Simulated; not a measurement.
**1T (CdI2-type) SnS2: properties by level of theory**

Reference values: lattice constant a 3.646 Å (measured, room temperature, no zero-point or thermal correction, our sources range from 3.640 to 3.650; as tabulated in Lima et al. (2018), arXiv:1803.05430); lattice parameter c 5.893 Å (measured, room temperature, no zero-point or thermal correction; as tabulated in Lima et al. (2018), arXiv:1803.05430); band gap 2.18 eV (measured, temperature not stated, not corrected to a static lattice, indirect; as tabulated in Gonzalez and Oleynik (2016), arXiv:1609.04381).

```
level (code)         equilibrium lattice constant a (Å)  c axis length (Å)  band gap (eV)
-------------------  ----------------------------------  -----------------  -------------
LDA                                      3.632              5.700           1.18
PBE                                      3.702              6.983           1.38
PBEsol+SOC                               3.650              6.065           1.28
```

Differences from the reference values (errors of the level alone only where the reference is corrected to a static lattice):

```
level       lattice constant a (%)  lattice parameter c (%)
----------  ----------------------  -----------------------
LDA                          -0.38                    -3.28
PBE                          +1.54                    +18.5
PBEsol+SOC                   +0.11                    +2.92
```

Nearest: lattice constant a, not ranked (reference at room or unstated temperature); lattice parameter c, not ranked (reference at room or unstated temperature).

Computed values are for a static lattice. Levels without +SOC have no spin–orbit coupling; where heavier elements are present it shifts gaps, mostly down, and can invert bands.  Band gaps are at the measured cell (atoms relaxed with PBEsol); a and c are from each level's own relaxed cell. The program's density-functional and Hartree–Fock values are scalar-relativistic unless marked +SOC, with PAW data made under PBE.

Caveats: LDA has no dispersion term either, though it tends to give short spacings of layers, chains or molecules (LDA); for a layered or molecular solid the relaxed cell lies over 5 % above the published volume, where the minimum can be shallow (PBE); the cell comes from a level without a dispersion term, which matters for the spacing of layers, chains or molecules (PBE, PBEsol+SOC). The program's density-functional and Hartree–Fock values are scalar-relativistic unless marked +SOC, with PAW data made under PBE.

Differences are worked out from the printed values.

The program is an electronic-structure code.
